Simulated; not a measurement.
**H₃S+ (triplet): one geometry, many settings at distance S1–H3 = 2.478 Å**

Aim: run H₃S+ (triplet) at one geometry under a spread of methods and options, and see what each costs and gives.

Computed with an electronic-structure code, Gaussian basis. Level: the settings change from run to run.

14 further runs of the same task are left out: 7 that didn't finish, 7 set aside as unsound or not needed.

### Step 1. The system

The geometry derives from a PBE0/def2-TZVP stationary point (not a proven minimum). One bond is set to the value named and the two fragments are kept rigid.

4 atoms, charge 1, spin multiplicity 3.

Atoms are counted from 1 here; the program's logs count them from 0.

Bond lengths: S1–H2 1.357 Å, S1–H4 1.520 Å. Angles: H2–S1–H4 89.9°.

### Step 2. MP2 on UHF/STO-3G

in.yaml reads:

```yaml
crystal:
  periodic: [false, false, false]
  atoms:
    - {symbol: S, position_ang: [0.000000, -0.039139, -0.027515]}
    - {symbol: H, position_ang: [0.000000, 1.318341, -0.027515]}
    - {symbol: H, position_ang: [0.000000, -0.036023, 2.450483]}
    - {symbol: H, position_ang: [0.000000, -0.037228, -1.547642]}
basis:
  gaussian: {orbitals: STO-3G}
total_charge: 1
magnetization: {spin_polarized: true, initial_magnetization: 2}
correlation: {method: mp2, electrons: valence}
output: {forces: true}
```

Launch:

```
dft run in.yaml --threads 1 --pin off --events-out ev --progress --plain --max-ram 2393MiB
```

Output:

```text
Functional definition: HF
  name "HF"
  cite "Fock, Z. Phys. 61, 126 (1930) doi:10.1007/BF01340294"
  parent pbe
  exchange = exact_x
  correlation = 0
129 factors; integrals over basis functions are off by at most 2.0e-5 eV
mean field evaluation 1: about -10734.7430 eV, gradient 5.8e0 eV
mean field evaluation 2: about -10734.7584 eV, gradient 5.8e0 eV
mean field evaluation 4: about -10735.2180 eV, gradient 4.5e-1 eV
mean field evaluation 8: about -10735.2257 eV, gradient 6.0e-3 eV
mean field -10735.22573176 eV, -394.5122690449 hartree, gradient 2.5e-6 eV, S^2 2.011205; 0 other end points of the search recorded, 0 dependent functions left out
5 core orbitals not correlated: weight in the atoms' cores, before any rotation towards them, 1.000 or more for the frozen orbitals, at most 0.000 for the correlated occupied ones
reference -10735.22573176 eV, -394.5122690449 hartree; 5, 3 occupied and 2, 4 virtual orbitals, 129 factors
second order -0.86575119 eV of doubles, -0.00000000 eV of singles
the calculation of the forces begins
Total energy: -10736.09148296 eV, -394.5440848144 hartree
Atom 0 at     0.000000    -0.039139    -0.027515 Å, force    -0.000000    -0.660568    -3.781531 eV/Å
Atom 1 at     0.000000     1.318341    -0.027515 Å, force     0.000000     0.873792     0.256288 eV/Å
Atom 2 at     0.000000    -0.036023     2.450483 Å, force    -0.000000     0.007742     0.362198 eV/Å
Atom 3 at     0.000000    -0.037228    -1.547642 Å, force     0.000000    -0.220966     3.163044 eV/Å
Dipole moment:    -0.000000     0.264922    -0.427741 e Å
```

It took 0.09 s on 1 thread of Arm Neoverse V1, shared host.

From the report: ⟨S²⟩ of the determinant 2.011 (pure triplet: 2.00).

### Step 3. CCSDT on ROHF/STO-3G

Edit in.yaml of step 2 so:

```diff
@@ -10,4 +10,5 @@
 total_charge: 1
-magnetization: {spin_polarized: true, initial_magnetization: 2}
-correlation: {method: mp2, electrons: valence}
+magnetization: {spin_polarized: false, initial_magnetization: 2}
+correlation: {method: ccsdt, electrons: outside_noble_gas, diis_vectors: 4}
+scf: {omitted_lower_state_checks: [cluster_reference]}
 output: {forces: true}
```

Launched as before.

Output, cut to the lines that bear on the results:

```text
Functional definition: HF
  name "HF"
  cite "Fock, Z. Phys. 61, 126 (1930) doi:10.1007/BF01340294"
  parent pbe
[...]
177 factors; integrals over basis functions are off by at most 4.3e-8 eV
[...]
mean field -10735.18063043 eV, -394.5106116015 hartree, gradient 6.4e-6 eV, S^2 2.000000; 0 other end points of the search recorded, 0 dependent functions left out
5 core orbitals not correlated: weight in the atoms' cores, before any rotation towards them, 1.000 or more for the frozen orbitals, at most 0.000 for the correlated occupied ones
reference -10735.18063043 eV, -394.5106116015 hartree; 5, 3 occupied and 2, 4 virtual orbitals, 177 factors
second order -0.88080380 eV of doubles, -0.01788137 eV of singles
cycle   1  -1.20113232 eV  change   -3.0e-1 eV  update   5.2e-2
[...]
cycle  15  -1.41344619 eV  change   -8.4e-8 eV  update   2.9e-7
[...]
Total energy: -10736.59407662 eV, -394.5625547911 hartree
Atom 0 at     0.000000    -0.039139    -0.027515 Å, force    -0.000000    -1.152377    -3.073615 eV/Å
Atom 1 at     0.000000     1.318341    -0.027515 Å, force     0.000000     1.326977     0.214133 eV/Å
Atom 2 at     0.000000    -0.036023     2.450483 Å, force    -0.000000     0.007794     0.354497 eV/Å
Atom 3 at     0.000000    -0.037228    -1.547642 Å, force     0.000000    -0.182393     2.504984 eV/Å
Dipole moment:    -0.000000     0.255809    -0.401330 e Å
Checks for a lower state left out: cluster_reference
```

It took 0.48 s on 1 thread of Arm Neoverse V1, shared host.

From the report: correlation -1.4134 eV; T1 0.013; largest double amplitude 0.08.

### Step 4. BCCD on UHF/6-31++G**

in.yaml reads:

```yaml
crystal:
  periodic: [false, false, false]
  atoms:
    - {symbol: S, position_ang: [0.000000, -0.039139, -0.027515]}
    - {symbol: H, position_ang: [0.000000, 1.318341, -0.027515]}
    - {symbol: H, position_ang: [0.000000, -0.036023, 2.450483]}
    - {symbol: H, position_ang: [0.000000, -0.037228, -1.547642]}
basis:
  gaussian: {orbitals: "6-31++G**"}
total_charge: 1
magnetization: {spin_polarized: true, initial_magnetization: 2}
correlation: {method: bccd, electrons: valence}
```

Launched as before.

Output, cut to the lines that bear on the results:

```text
Functional definition: HF
  name "HF"
  cite "Fock, Z. Phys. 61, 126 (1930) doi:10.1007/BF01340294"
  parent pbe
[...]
365 factors; integrals over basis functions are off by at most 1.4e-3 eV
[...]
mean field -10852.35180390 eV, -398.8165728051 hartree, gradient 1.1e-6 eV, S^2 2.011524; 1 other end points of the search recorded, 0 dependent functions left out
determinant -10852.35180390 eV, -398.8165728051 hartree, with singles and doubles -10856.14061227 eV, -398.9558089446 hartree
determinant -10849.21084200 eV, -398.7011445843 hartree, with singles and doubles -10852.95554113 eV, -398.8387597390 hartree
5 core orbitals not correlated: weight in the atoms' cores, before any rotation towards them, 1.000 or more for the frozen orbitals, at most 0.000 for the correlated occupied ones
reference -10852.35180390 eV, -398.8165728051 hartree; 5, 3 occupied and 31, 33 virtual orbitals, 365 factors
second order -3.09468384 eV of doubles, -0.00000000 eV of singles
cycle   1  -3.77383049 eV  change   -9.4e-2 eV  update   1.2e-2
[...]
cycle   9  -3.78089795 eV  change    4.1e-6 eV  update   7.1e-6
Total energy: -10856.13270185 eV, -398.9555182418 hartree
```

It took 0.93 s on 1 thread of Arm Neoverse V1, shared host.

From the report: ⟨S²⟩ of the determinant 2.012 (pure triplet: 2.00); correlation -3.7809 eV; largest double amplitude 0.04.

### Step 5. CASSCF(2,8)/6-31G

Edit in.yaml of step 4 so:

```diff
@@ -8,5 +8,6 @@
 basis:
-  gaussian: {orbitals: "6-31++G**"}
+  gaussian: {orbitals: 6-31G}
 total_charge: 1
-magnetization: {spin_polarized: true, initial_magnetization: 2}
-correlation: {method: bccd, electrons: valence}
+magnetization: {spin_polarized: false, initial_magnetization: 2}
+correlation: {active_space: {window: {electrons: 2, orbitals: 8}}}
+scf: {lower_state_search: light}
```

Launched as before.

Output:

```text
Functional definition: HF
  name "HF"
  cite "Fock, Z. Phys. 61, 126 (1930) doi:10.1007/BF01340294"
  parent pbe
  exchange = exact_x
  correlation = 0
236 factors; integrals over basis functions are off by at most 3.3e-4 eV
mean field evaluation 1: about -10849.8620 eV, gradient 1.1e1 eV
mean field evaluation 2: about -10849.8651 eV, gradient 1.1e1 eV
mean field evaluation 4: about -10850.7827 eV, gradient 7.0e-1 eV
mean field evaluation 8: about -10850.7855 eV, gradient 5.5e-5 eV
mean field -10850.78545668 eV, -398.7590106064 hartree, gradient 9.6e-7 eV, S^2 2.000000; 0 other end points of the search recorded, 0 dependent functions left out
reference -10850.78545668 eV, -398.7590106064 hartree; 10, 8 occupied and 9, 11 virtual orbitals, 236 factors
state -10850.78717365 eV, -398.7590737040 hartree
Total energy: -10850.78717365 eV, -398.7590737040 hartree
```

Wall time 0.36 s (1 thread of Arm Neoverse V1, shared host).

From the report: 64 determinants; active occupations 1.00, 1.00, 0.00, 0.00, 0.00, 0.00, 0.00, 0.00.

### Step 6. HF/def2-SVP

in.yaml reads:

```yaml
crystal:
  periodic: [false, false, false]
  atoms:
    - {symbol: S, position_ang: [0.000000, -0.039139, -0.027515]}
    - {symbol: H, position_ang: [0.000000, 1.318341, -0.027515]}
    - {symbol: H, position_ang: [0.000000, -0.036023, 2.450483]}
    - {symbol: H, position_ang: [0.000000, -0.037228, -1.547642]}
basis:
  gaussian: {orbitals: def2-SVP, fitting: {mean_field: def2-universal-jkfit}}
total_charge: 1
magnetization: {spin_polarized: true, initial_magnetization: 2}
hamiltonian: {xc: hf}
output: {forces: true, orbitals: {seedname: orbitals}}
```

Launched as before.

Output, cut to the lines that bear on the results:

```text
Functional definition: HF
  name "HF"
  cite "Fock, Z. Phys. 61, 126 (1930) doi:10.1007/BF01340294"
  parent pbe
[...]
182 factors; integrals over basis functions are off by at most 5.8e-1 eV
[...]
mean field -10849.51579550 eV, -398.7123514188 hartree, gradient 1.0e-5 eV, S^2 2.011613; 0 other end points of the search recorded, 0 dependent functions left out
[...]
reference -10849.51579550 eV, -398.7123514188 hartree; 10, 8 occupied and 23, 25 virtual orbitals, 182 factors
Total energy: -10849.51579550 eV, -398.7123514188 hartree
Atom 0 at     0.000000    -0.039139    -0.027515 Å, force    -0.000000     0.434581    -3.742287 eV/Å
Atom 1 at     0.000000     1.318341    -0.027515 Å, force     0.000000    -0.185230     0.330988 eV/Å
Atom 2 at     0.000000    -0.036023     2.450483 Å, force    -0.000000     0.019313     0.357892 eV/Å
Atom 3 at     0.000000    -0.037228    -1.547642 Å, force     0.000000    -0.268663     3.053407 eV/Å
Dipole moment:     0.000000     0.259691    -0.379305 e Å
```

It took 0.12 s on 1 thread of Arm Neoverse V1, shared host.

From the report: ⟨S²⟩ of the determinant 2.012 (pure triplet: 2.00).

### Step 7. HF/6-31G

Edit in.yaml of step 6 so:

```diff
@@ -8,3 +8,3 @@
 basis:
-  gaussian: {orbitals: def2-SVP, fitting: {mean_field: def2-universal-jkfit}}
+  gaussian: {orbitals: 6-31G}
 total_charge: 1
@@ -12,2 +12,3 @@
 hamiltonian: {xc: hf}
-output: {forces: true, orbitals: {seedname: orbitals}}
+scf: {lower_state_search: off}
+output: {orbitals: {seedname: orbitals}}
```

Same command.

Output:

```text
Functional definition: HF
  name "HF"
  cite "Fock, Z. Phys. 61, 126 (1930) doi:10.1007/BF01340294"
  parent pbe
  exchange = exact_x
  correlation = 0
these checks for a lower state are left out or cut short: stability, starts, cluster_reference, orbital_swaps, neighbouring_geometries, increment
236 factors; integrals over basis functions are off by at most 3.3e-4 eV
mean field evaluation 1: about -10849.8979 eV, gradient 8.4e0 eV
mean field evaluation 2: about -10849.9017 eV, gradient 8.4e0 eV
mean field evaluation 4: about -10850.8048 eV, gradient 9.2e-1 eV
mean field evaluation 8: about -10850.8269 eV, gradient 1.5e-3 eV
mean field -10850.82644582 eV, -398.7605169295 hartree, gradient 2.5e-6 eV, S^2 2.007439; 0 other end points of the search recorded, 0 dependent functions left out
reference -10850.82644582 eV, -398.7605169295 hartree; 10, 8 occupied and 9, 11 virtual orbitals, 236 factors
Total energy: -10850.82644582 eV, -398.7605169295 hartree
Checks for a lower state left out: stability, starts, cluster_reference, orbital_swaps, neighbouring_geometries, increment
```

It took 0.09 s on 1 thread of Arm Neoverse V1, shared host.

From the report: ⟨S²⟩ of the determinant 2.007 (pure triplet: 2.00).

### Step 8. FCI/6-31G

Edit in.yaml of step 7 so:

```diff
@@ -10,5 +10,4 @@
 total_charge: 1
-magnetization: {spin_polarized: true, initial_magnetization: 2}
-hamiltonian: {xc: hf}
-scf: {lower_state_search: off}
-output: {orbitals: {seedname: orbitals}}
+magnetization: {spin_polarized: false, initial_magnetization: 2}
+correlation: {method: fci, electrons: outside_noble_gas}
+accuracy: high
```

The command is unchanged.

Output:

```text
Functional definition: HF
  name "HF"
  cite "Fock, Z. Phys. 61, 126 (1930) doi:10.1007/BF01340294"
  parent pbe
  exchange = exact_x
  correlation = 0
400 factors; integrals over basis functions are off by at most 3.7e-9 eV
mean field evaluation 1: about -10849.8626 eV, gradient 1.1e1 eV
mean field evaluation 2: about -10849.8655 eV, gradient 1.1e1 eV
mean field evaluation 4: about -10850.7830 eV, gradient 7.0e-1 eV
mean field evaluation 8: about -10850.7856 eV, gradient 4.9e-4 eV
mean field -10850.78558781 eV, -398.7590154254 hartree, gradient 3.3e-8 eV, S^2 2.000000; 0 other end points of the search recorded, 0 dependent functions left out
mean field evaluation 16: about -10850.7074 eV, gradient 2.6e0 eV
5 core orbitals not correlated: weight in the atoms' cores, before any rotation towards them, 1.000 or more for the frozen orbitals, at most 0.000 for the correlated occupied ones
reference -10850.78558781 eV, -398.7590154254 hartree; 5, 3 occupied and 9, 11 virtual orbitals, 400 factors
state -10852.68625110 eV, -398.8288635128 hartree
Total energy: -10852.68625110 eV, -398.8288635128 hartree
```

It took 2 s on 1 thread of Arm Neoverse V1, shared host.

From the report: 493,680 determinants, symmetry A''.

### Step 9. CCSD on ROHF/6-31G

Edit in.yaml of step 8 so:

```diff
@@ -11,3 +11,3 @@
 magnetization: {spin_polarized: false, initial_magnetization: 2}
-correlation: {method: fci, electrons: outside_noble_gas}
+correlation: {method: ccsd, electrons: outside_noble_gas}
 accuracy: high
```

Same command.

Output, cut to the lines that bear on the results:

```text
Functional definition: HF
  name "HF"
  cite "Fock, Z. Phys. 61, 126 (1930) doi:10.1007/BF01340294"
  parent pbe
[...]
400 factors; integrals over basis functions are off by at most 3.7e-9 eV
[...]
mean field -10850.78558781 eV, -398.7590154254 hartree, gradient 3.3e-8 eV, S^2 2.000000; 1 other end points of the search recorded, 0 dependent functions left out
determinant -10850.78558781 eV, -398.7590154254 hartree, with singles and doubles -10852.66838487 eV, -398.8282069410 hartree
determinant -10847.92649153 eV, -398.6539455752 hartree, with singles and doubles -10849.70535716 eV, -398.7193176811 hartree
5 core orbitals not correlated: weight in the atoms' cores, before any rotation towards them, 1.000 or more for the frozen orbitals, at most 0.000 for the correlated occupied ones
reference -10850.78558781 eV, -398.7590154254 hartree; 5, 3 occupied and 9, 11 virtual orbitals, 400 factors
second order -1.37057388 eV of doubles, -0.02164123 eV of singles
cycle   1  -1.88283419 eV  change   -3.7e-5 eV  update   5.1e-4
[...]
cycle  17  -1.88309283 eV  change   5.1e-10 eV  update  9.7e-10
Total energy: -10852.66868064 eV, -398.8282178103 hartree
```

Wall time 0.42 s (1 thread of Arm Neoverse V1, shared host).

From the report: correlation -1.8831 eV; T1 0.013; largest double amplitude 0.06.

### Step 10. CCSDT on ROHF/6-31G*

Edit in.yaml of step 9 so:

```diff
@@ -8,6 +8,5 @@
 basis:
-  gaussian: {orbitals: 6-31G}
+  gaussian: {orbitals: "6-31G*"}
 total_charge: 1
 magnetization: {spin_polarized: false, initial_magnetization: 2}
-correlation: {method: ccsd, electrons: outside_noble_gas}
-accuracy: high
+correlation: {method: ccsdt, electrons: valence, diis_vectors: 4}
```

Same command.

Output, cut to the lines that bear on the results:

```text
Functional definition: HF
  name "HF"
  cite "Fock, Z. Phys. 61, 126 (1930) doi:10.1007/BF01340294"
  parent pbe
[...]
439 factors; integrals over basis functions are off by at most 2.3e-7 eV
[...]
mean field -10851.93560852 eV, -398.8012779071 hartree, gradient 7.2e-7 eV, S^2 2.000000; 1 other end points of the search recorded, 0 dependent functions left out
determinant -10851.93560852 eV, -398.8012779071 hartree, with singles and doubles -10855.57345328 eV, -398.9349662361 hartree
determinant -10848.73326992 eV, -398.6835941339 hartree, with singles and doubles -10852.40201564 eV, -398.8184180527 hartree
5 core orbitals not correlated: weight in the atoms' cores, before any rotation towards them, 1.000 or more for the frozen orbitals, at most 0.000 for the correlated occupied ones
reference -10851.93560852 eV, -398.8012779071 hartree; 5, 3 occupied and 15, 17 virtual orbitals, 439 factors
second order -2.85858855 eV of doubles, -0.08407715 eV of singles
cycle   1  -3.43568312 eV  change   -4.9e-1 eV  update   5.5e-2
[...]
cycle  16  -3.72953667 eV  change    5.2e-7 eV  update   7.3e-7
Total energy: -10855.66514519 eV, -398.9383358517 hartree
```

Wall time 1.3 s (1 thread of Arm Neoverse V1, shared host).

From the report: correlation -3.7295 eV; T1 0.016; largest double amplitude 0.06.

### Step 11. The runs in one table

Where basis and cores are those of an earlier FCI/6-31G run (-10852.6863 eV), and the state is the same kind, the miss against it is given.

| level | correlated | functions | energy (eV) | from FCI (meV) | time |
| --- | --- | --- | --- | --- | --- |
| MP2 on UHF/STO-3G | valence | 12 | -10736.0915 |  | 0.09 s |
| CCSDT on ROHF/STO-3G | outside noble gas | 12 | -10736.5941 |  | 0.48 s |
| BCCD on UHF/6-31++G** | valence | 41 | -10856.1327 |  | 0.93 s |
| CASSCF(2,8)/6-31G |  | 19 | -10850.7872 | 1899.1 | 0.36 s |
| HF/def2-SVP |  | 33 | -10849.5158 |  | 0.12 s |
| HF/6-31G |  | 19 | -10850.8264 | 1859.8 | 0.09 s |
| FCI/6-31G | outside noble gas | 19 | -10852.6863 | 0.0 | 2 s |
| CCSD on ROHF/6-31G | outside noble gas | 19 | -10852.6687 | 17.6 | 0.42 s |
| CCSDT on ROHF/6-31G* | valence | 25 | -10855.6651 |  | 1.3 s |

### Step 12. Outcome

```
quantity                      value
    runs                          9
quickest  MP2 on UHF/STO-3G, 0.09 s
 slowest             FCI/6-31G, 2 s
```

**Reading.** Total energies in different bases, with other cores or another treatment of relativity can't be set against each other. FCI/6-31G took 22 times as long as MP2 on UHF/STO-3G; the jobs differ in more than the method. Hartree-Fock, CASSCF and CASCI lack dynamic correlation by design.
